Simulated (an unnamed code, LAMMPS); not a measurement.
Ladder of methods for the bulk modulus B0 of zinc-blende CdTe

Reference value: 43.7 GPa (measured, room temperature, no zero-point or thermal correction, sources range from 42.0 to 43.7; as tabulated in Elmahjoubi et al. (2023), arXiv:2303.01780).

What do BOP CdTe.bop.table, LDA, PBE, PBE+SOC, PBEsol, r²SCAN, r²SCAN+SOC, HSE06, PBE0 give, and how far is each from the reference?


```tsv
level (code)	value (GPa)	cell (Å³/atom)	difference (%)
BOP CdTe.bop.table (LAMMPS)	37.4	39.81	-14.4
LDA (unnamed code)	46.2	32.90	+5.7
PBE (unnamed code)	35.1	36.23	-19.7
PBE+SOC (unnamed code)	34.7	36.26	-21
PBEsol (unnamed code)	41.4	34.15	-5.3
r²SCAN (unnamed code)	40.3	35.25	-7.8
r²SCAN+SOC (unnamed code)	40.1	35.25	-8.2
HSE06 (unnamed code)	39.6	35.34	-9.4
PBE0 (unnamed code)	40.3	35.23	-7.8
```

Leaving aside BOP CdTe.bop.table, which can be fitted to such values or carry a doubt: The reference is not for a static lattice or low temperature, so close values are not ranked against it. Off by more than 20 % (a bound picked here): PBE+SOC (-21 %).

The reference has no zero-point or thermal correction, while the calculations are for a static lattice, so the differences are not the levels' errors alone. A static lattice is as a rule stiffer than a warm one, by over a tenth in soft solids.  Each level is taken at its own relaxed cell. Cutoffs and k meshes differ between the levels. The unnamed code's density-functional and Hartree–Fock values are scalar-relativistic unless marked +SOC, with PAW data made under PBE.

Empirical potentials (BOP CdTe.bop.table) are fitted to chosen data, which need not cover the solid at hand: agreement can be built in, and what lay outside the fit can be far off.

Differences are worked out from the printed values.

The unnamed code is a first-principles code.
